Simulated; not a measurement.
# Data sheet: RuO2 (DFT)

RuO$_{2}$:
```yaml
crystal:
  lattice:
    - [4.46529, 0.00000, 0.00000]
    - [0.00000, 4.46529, 0.00000]
    - [0.00000, 0.00000, 3.09256]
  atoms:
    - { symbol: Ru, position: [0.50000, 0.50000, 0.50000] }
    - { symbol: Ru, position: [0.00000, 0.00000, 0.00000] }
    - { symbol: O, position: [0.80611, 0.19389, 0.50000] }
    - { symbol: O, position: [0.19389, 0.80611, 0.50000] }
    - { symbol: O, position: [0.30611, 0.30611, 0.00000] }
    - { symbol: O, position: [0.69389, 0.69389, 0.00000] }
```

Space group P4_2/mnm (No. 136), rutile; conventional cell a = b = 4.465 Å, c = 3.093 Å, α = β = γ = 90.00°.

Method: plane-wave PAW PBEsol. The cell and atoms are relaxed at this level. Other levels are named where they apply.

Cell and energy:

```json
{
 "volume_per_atom": "10.28 Å³",
 "density": "7.17 g/cm³",
 "Formation energy from the elements (no fitted shifts)": "-1.07 eV/atom"
}
```

Electronic structure:

```json
{
 "electronic_character": "metallic (no gap)",
 "Density of states at the Fermi level": "0.58 states/eV per atom (mean over ±0.08 eV)",
 "Gap with spin–orbit coupling": "none (metallic)"
}
```

Mechanics:

```json
{
  "Bulk modulus (Birch–Murnaghan fit)": "277 GPa",
  "Pressure derivative B′": "4.7",
  "Elastic constants (relaxed ions, GPa)": "C11 = 313, C12 = 267, C13 = 220, C33 = 570, C44 = 115, C66 = 235",
  "mechanical_stability": "stable (all eigenvalues of C positive)",
  "hill_bulk_and_shear_moduli": "284 and 97.6 GPa",
  "Young's modulus": "263 GPa",
  "Poisson's ratio": "0.35",
  "debye_temperature_from_the_elastic_constants": "568 K"
}
```

Phonons:

```json
{
 "highest_zone_centre_frequency": "88.1 meV",
 "zone_centre_stability": "no imaginary mode at Γ"
}
```

Measured values beside these (the calculation is for a static lattice, so differences also hold thermal and zero-point effects unless the basis says static lattice):

| quantity | measured | PBEsol | basis and source |
|---|---|---|---|
| B₀ (GPa) | 270 | 277 | room temperature; as given in YANLING LI, ZHI ZENG, International Journal of Modern Physics C (2008), arXiv:0807.3251 |
| ΔH_f (eV/atom) | -1.05 | -1.07 | room temperature; 298 K; as given in arXiv:1811.08952 |

The PBEsol relaxation kept the symmetry of its start. No spin polarisation was allowed. As this level gives no gap, shear constants depend on the k-mesh and smearing (Fermi–Dirac, 0.1 eV here). As this level gives no gap, phonon frequencies hold no LO–TO term and depend on the k-mesh and smearing (Fermi–Dirac, 0.1 eV here). On the denser mesh and wider smearing of the elastic run this cell carries a stress of 0.3 GPa. The references are the lowest solids computed at this level, not always the standard phases (solids in place of the gases). Scalar-relativistic: spin–orbit coupling is off unless named, which matters more the heavier the elements.

Potentials: the later of the program's two PAW sets.
